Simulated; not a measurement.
# SiNH₃ (triplet): the correlation ladder at distance N1–H4 along a hydrogen transfer = 1.065 Å, cc-pVDZ, part 2 of 2

Gaussian basis; cc-pVDZ, core rule «outside noble gas», up to 6 orbitals frozen. Earlier steps stand in the parts before.

**7. CCSDT(Q) on ROHF**

File in.yaml:

```yaml
crystal:
  periodic: [false, false, false]
  atoms:
    - {symbol: N, position_ang: [-1.766631, -0.012635, -0.019666]}
    - {symbol: H, position_ang: [-2.063911, 0.955198, -0.019665]}
    - {symbol: H, position_ang: [-2.063910, -0.414934, 0.860594]}
    - {symbol: H, position_ang: [-0.701631, -0.012635, -0.019666]}
    - {symbol: Si, position_ang: [1.054369, -0.012634, -0.019666]}
basis:
  gaussian: {orbitals: cc-pVDZ}
magnetization: {spin_polarized: false, initial_magnetization: 2}
correlation: {method: ccsdt_q, electrons: outside_noble_gas}
```

On the command line:

```bash
dft run in.yaml --threads 1 --pin off --events-out ev --progress --plain --max-ram 2393MiB
```

The program printed, cut to the lines that bear on the results:

```text
Functional definition: HF
  name "HF"
  cite "Fock, Z. Phys. 61, 126 (1930) doi:10.1007/BF01340294"
  parent pbe
[...]
888 factors; integrals over basis functions are off by at most 2.2e-7 eV
[...]
mean field -9388.22716102 eV, -345.0109845986 hartree, gradient 2.3e-6 eV, S^2 2.000000; 13 other end points of the search recorded, 0 dependent functions left out
[...]
determinant -9388.22716102 eV, -345.0109845986 hartree, with singles and doubles -9395.84187292 eV, -345.2908200995 hartree
determinant -9387.72016129 eV, -344.9923527020 hartree, with singles and doubles -9395.41155331 eV, -345.2750061456 hartree
determinant -9387.65003018 eV, -344.9897754313 hartree, with singles and doubles -9395.33087555 eV, -345.2720412923 hartree
determinant -9388.22716102 eV, -345.0109845986 hartree, with singles and doubles -9395.84210148 eV, -345.2908284988 hartree
determinant -9387.72016129 eV, -344.9923527020 hartree, with singles and doubles -9395.41061416 eV, -345.2749716322 hartree
determinant -9387.65003018 eV, -344.9897754313 hartree, with singles and doubles -9395.33042267 eV, -345.2720246495 hartree
[...]
6 core orbitals not correlated: weight in the atoms' cores, before any rotation towards them, 1.000 or more for the frozen orbitals, at most 0.000 for the correlated occupied ones
reference -9388.22716102 eV, -345.0109845986 hartree; 7, 5 occupied and 34, 36 virtual orbitals, 888 factors
second order -6.64033068 eV of doubles, -0.06798143 eV of singles
cycle   1  -7.31979501 eV  change   -6.1e-1 eV  update   7.7e-2
[...]
cycle  29  -7.82135601 eV  change    8.6e-7 eV  update   1.3e-6
perturbative correction -0.01396330 eV, -0.0005131418 hartree
Total energy: -9396.06248033 eV, -345.2989272724 hartree
```

It took 63 s on 1 thread of Arm Neoverse V1, shared host; peak memory 0.62 GiB.

From the report: correlation -7.8353 eV; T1 0.020; largest double amplitude 0.08.

**8. CCSDT(Q) on UHF**

Changes to in.yaml since step 7:

```diff
@@ -10,3 +10,3 @@
   gaussian: {orbitals: cc-pVDZ}
-magnetization: {spin_polarized: false, initial_magnetization: 2}
+magnetization: {spin_polarized: true, initial_magnetization: 2}
 correlation: {method: ccsdt_q, electrons: outside_noble_gas}
```

Same command.

The program printed, cut to the lines that bear on the results:

```text
Functional definition: HF
  name "HF"
  cite "Fock, Z. Phys. 61, 126 (1930) doi:10.1007/BF01340294"
  parent pbe
[...]
888 factors; integrals over basis functions are off by at most 2.2e-7 eV
[...]
mean field -9388.34437900 eV, -345.0152922799 hartree, gradient 1.1e-6 eV, S^2 2.017691; 13 other end points of the search recorded, 0 dependent functions left out
determinant -9388.34437900 eV, -345.0152922799 hartree, with singles and doubles -9395.84502749 eV, -345.2909360277 hartree
determinant -9387.85617476 eV, -344.9973511049 hartree, with singles and doubles -9395.41650125 eV, -345.2751879787 hartree
determinant -9387.78783222 eV, -344.9948395631 hartree, with singles and doubles -9395.33559980 eV, -345.2722149054 hartree
determinant -9388.34437900 eV, -345.0152922799 hartree, with singles and doubles -9395.84535496 eV, -345.2909480619 hartree
determinant -9387.85617476 eV, -344.9973511049 hartree, with singles and doubles -9395.41543077 eV, -345.2751486395 hartree
determinant -9387.78783222 eV, -344.9948395631 hartree, with singles and doubles -9395.33531291 eV, -345.2722043625 hartree
6 core orbitals not correlated: weight in the atoms' cores, before any rotation towards them, 1.000 or more for the frozen orbitals, at most 0.000 for the correlated occupied ones
reference -9388.34437900 eV, -345.0152922799 hartree; 7, 5 occupied and 34, 36 virtual orbitals, 888 factors
second order -6.59483876 eV of doubles, -0.00000000 eV of singles
cycle   1  -7.19217135 eV  change   -6.0e-1 eV  update   7.7e-2
[...]
cycle  29  -7.70429722 eV  change    7.1e-7 eV  update   1.2e-6
perturbative correction -0.01421711 eV, -0.0005224692 hartree
Total energy: -9396.06289333 eV, -345.2989424495 hartree
```

Run time: 56 s. Hardware: 1 thread of Arm Neoverse V1, shared host; peak memory 0.49 GiB.

From the report: ⟨S²⟩ of the determinant 2.018 (pure triplet: 2.00); correlation -7.7185 eV; T1 0.016; largest double amplitude 0.08.

**9. CASSCF and MRCISD+Q, 4 electrons in 4 orbitals**

Changes to in.yaml since step 8:

```diff
@@ -10,3 +10,3 @@
   gaussian: {orbitals: cc-pVDZ}
-magnetization: {spin_polarized: true, initial_magnetization: 2}
-correlation: {method: ccsdt_q, electrons: outside_noble_gas}
+magnetization: {spin_polarized: false, initial_magnetization: 2}
+correlation: {method: fic_mrcisd_q, electrons: outside_noble_gas, active_space: {window: {electrons: 4, orbitals: 4}}}
```

Launched as before.

The program printed, cut to the lines that bear on the results:

```text
Functional definition: HF
  name "HF"
  cite "Fock, Z. Phys. 61, 126 (1930) doi:10.1007/BF01340294"
  parent pbe
[...]
450 factors; integrals over basis functions are off by at most 1.2e-3 eV
[...]
mean field -9388.22710735 eV, -345.0109826261 hartree, gradient 2.2e-6 eV, S^2 2.000000; 11 other end points of the search recorded, 0 dependent functions left out
reference -9388.22710735 eV, -345.0109826261 hartree; 13, 11 occupied and 34, 36 virtual orbitals, 450 factors
state -9388.78229285 eV, -345.0313853170 hartree
contracted CI cycle   1: correlation 0.00000000 eV, 0.0000000000 hartree, residual 2.34e1 eV
contracted CI cycle   2: correlation -6.25860790 eV, -0.2299995982 hartree, residual 4.16e0 eV
contracted CI cycle   3: correlation -6.49069497 eV, -0.2385286407 hartree, residual 1.24e0 eV
contracted CI cycle   4: correlation -6.51734779 eV, -0.2395081136 hartree, residual 4.83e-1 eV
contracted CI cycle   5: correlation -6.52171889 eV, -0.2396687486 hartree, residual 2.30e-1 eV
contracted CI cycle   6: correlation -6.52257961 eV, -0.2397003794 hartree, residual 9.27e-2 eV
contracted CI cycle   7: correlation -6.52272271 eV, -0.2397056384 hartree, residual 3.53e-2 eV
contracted CI cycle   8: correlation -6.52274513 eV, -0.2397064624 hartree, residual 1.54e-2 eV
contracted CI cycle   9: correlation -6.52274960 eV, -0.2397066264 hartree, residual 7.34e-3 eV
contracted CI cycle  10: correlation -6.52275058 eV, -0.2397066626 hartree, residual 3.26e-3 eV
contracted CI cycle  11: correlation -6.52275078 eV, -0.2397066698 hartree, residual 1.36e-3 eV
state -9388.78229285 eV, -345.0313853170 hartree; corrected -9395.99254318 eV, -345.2963571294 hartree
Total energy: -9395.99254318 eV, -345.2963571294 hartree
```

It took 2.4 s on 1 thread of Arm Neoverse V1, shared host.

From the report: 18 determinants; active occupations 1.97, 1.00, 1.00, 0.03.

**10. CASSCF and NEVPT2, 4 electrons in 4 orbitals**

Changes to in.yaml since step 9:

```diff
@@ -11,2 +11,2 @@
 magnetization: {spin_polarized: false, initial_magnetization: 2}
-correlation: {method: fic_mrcisd_q, electrons: outside_noble_gas, active_space: {window: {electrons: 4, orbitals: 4}}}
+correlation: {method: sc_nevpt2, electrons: outside_noble_gas, active_space: {window: {electrons: 4, orbitals: 4}}}
```

Same command.

The program printed:

```text
Functional definition: HF
  name "HF"
  cite "Fock, Z. Phys. 61, 126 (1930) doi:10.1007/BF01340294"
  parent pbe
  exchange = exact_x
  correlation = 0
450 factors; integrals over basis functions are off by at most 1.2e-3 eV
mean field evaluation 1: about -9385.2500 eV, gradient 2.9e1 eV
mean field evaluation 2: about -9385.2506 eV, gradient 2.9e1 eV
mean field evaluation 4: about -9387.6827 eV, gradient 2.3e0 eV
mean field evaluation 8: about -9387.7243 eV, gradient 1.2e-1 eV
mean field evaluation 16: about -9388.2268 eV, gradient 5.1e-2 eV
mean field evaluation 32: about -9387.6500 eV, gradient 1.1e-6 eV
mean field evaluation 64: about -9388.2248 eV, gradient 2.9e-1 eV
mean field -9388.22710735 eV, -345.0109826261 hartree, gradient 2.2e-6 eV, S^2 2.000000; 11 other end points of the search recorded, 0 dependent functions left out
reference -9388.22710735 eV, -345.0109826261 hartree; 13, 11 occupied and 34, 36 virtual orbitals, 450 factors
state -9388.78229285 eV, -345.0313853170 hartree
state -9388.78229285 eV, -345.0313853170 hartree; corrected -9394.85319811 eV, -345.2544869704 hartree
Total energy: -9394.85319811 eV, -345.2544869704 hartree
```

Wall time 1.8 s (1 thread of Arm Neoverse V1, shared host).

From the report: 18 determinants; active occupations 1.97, 1.00, 1.00, 0.03.

**11. All levels against the top one**

The yardstick is UCCSDT(Q), where the cluster series has nearly closed. Rows without a time come out of other runs: HF, MP2 and CCSD of CCSD(T), CCSDT of CCSDT(Q), CASSCF and MRCISD of the multireference runs.

Differences are taken before rounding.

```csv
method,energy from the lowest RHF (meV),from UCCSDT(Q) (meV),time
RHF,0.0,+7835.8,
UHF,-117.2,+7718.6,
RMP2,-6708.3,+1127.5,
UMP2,-6712.0,+1123.7,
CISD,-6980.1,+855.6,4.7 s
RCCSD,-7614.9,+220.8,
UCCSD,-7618.2,+217.6,
RCCSD(T),-7799.2,+36.6,7.5 s
UCCSD(T),-7799.9,+35.9,8 s
BCCD(T),-7799.9,+35.9,8.5 s
RCCSDT,-7821.4,+14.4,
UCCSDT,-7821.6,+14.2,
RCCSDT(Q),-7835.4,+0.4,63 s
UCCSDT(Q),-7835.8,0,56 s
CASSCF pair,-555.2,+7280.6,
NEVPT2 pair,-6626.1,+1209.7,1.8 s
MRCISD pair,-7077.9,+757.8,
MRCISD+Q pair,-7765.4,+70.4,2.4 s
```

Among the levels timed on like hardware and quicker than the yardstick, those that no quicker one beats, quickest first: NEVPT2 pair (1.8 s, +1209.7 meV); MRCISD+Q pair (2.4 s, +70.4 meV); RCCSD(T) (7.5 s, +36.6 meV); UCCSD(T) (8 s, +35.9 meV); BCCD(T) (8.5 s, +35.9 meV).

**12. Outcome**

This closing draws on all 2 parts.

```
                         quantity                                                   value
   UCCSDT(Q) below the RHF energy                                              -7.8358 eV
              RMP2 from UCCSDT(Q)                                             +1127.5 meV
              UMP2 from UCCSDT(Q)                                             +1123.7 meV
             RCCSD from UCCSDT(Q)                                              +220.8 meV
          RCCSD(T) from UCCSDT(Q)                                               +36.6 meV
          UCCSD(T) from UCCSDT(Q)                                               +35.9 meV
         RCCSDT(Q) from UCCSDT(Q)                                                +0.4 meV
       NEVPT2 pair from UCCSDT(Q)                                             +1209.7 meV
     MRCISD+Q pair from UCCSDT(Q)                                               +70.4 meV
levels within 1 kcal/mol (43 meV)  RCCSD(T), UCCSD(T), BCCD(T), RCCSDT, UCCSDT, RCCSDT(Q)
                    T1 diagnostic                                                   0.019
```

What this shows: RCCSD(T) lands +36.6 meV from the yardstick (0.5 % of the correlation energy). Of the multireference levels listed MRCISD+Q pair comes nearest in total energy (+70.4 meV), which doesn't show that its space is the better one. These misses are within one basis, not against nature; the frozen cores of restricted and unrestricted runs differ, which can shift their rows.

For cost: BCCD(T) gets within 35.9 meV in 8.5 s, where UCCSDT(Q) took 56 s; the quickest level in the cost chart, NEVPT2 pair, takes 1.8 s and misses by 1209.7 meV.
